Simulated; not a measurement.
Property card for LaPd3

LaPd$_{3}$:
Space group Pm-3m (No. 221); a = b = c = 4.2012 Å, α = β = γ = 90.00°

```json
[
 {"atom": "La", "site": "1a", "symmetry": "m-3m", "x": "0.0000", "y": "0.0000", "z": "0.0000"},
 {"atom": "Pd", "site": "3c", "symmetry": "4/mm.m", "x": "0.0000", "y": "0.5000", "z": "0.5000"}
]
```

Space group Pm-3m (No. 221), Cu3Au type; conventional cell a = 4.201 Å, b = 4.201 Å, c = 4.201 Å, α = 90.00°, β = 90.00°, γ = 90.00°.

Method: DFT-r²SCAN with PAW potentials. Geometry: relaxed at this level of theory. Other levels are named where they apply.

**Cell and energy**

| Property | Value |
|---|---|
| Volume per atom | 18.54 Å³ |
| Density | 10.26 g/cm³ |
| Formation energy from the elements (no fitted shifts) | -0.83 eV/atom |

**Electronic structure**

| Property | Value |
|---|---|
| Electronic character | metallic (no gap) |
| Density of states at the Fermi level | 0.24 states/eV per atom (mean over ±0.08 eV) |

Measured values beside these (the calculation is for a static lattice, so differences also hold thermal and zero-point effects unless the basis says static lattice):

```tsv
quantity	measured	r²SCAN	basis and source
ΔH_f (eV/atom)	-0.80	-0.83	room temperature; 298 K; as given in Amanda Wang, Ryan Kingsbury, Matthew McDermott et al., Scientific Reports (2021), doi:10.1038/s41598-021-94550-5
```

The first step of the workflow began from a Materials Project structure, measured or hypothetical; the Crystallography Open Database files this formula in space group No. 221, but the cells were not matched. Its standing as an ambient phase is unchecked. Symmetry was held in the r²SCAN relaxation; whether a distortion lowers the energy is not shown. No spin polarisation was allowed. The references are the lowest solids computed at this level, not always the standard phases. Spin–orbit coupling is left out wherever it is not named.

Potentials: the later of the program's two PAW sets.
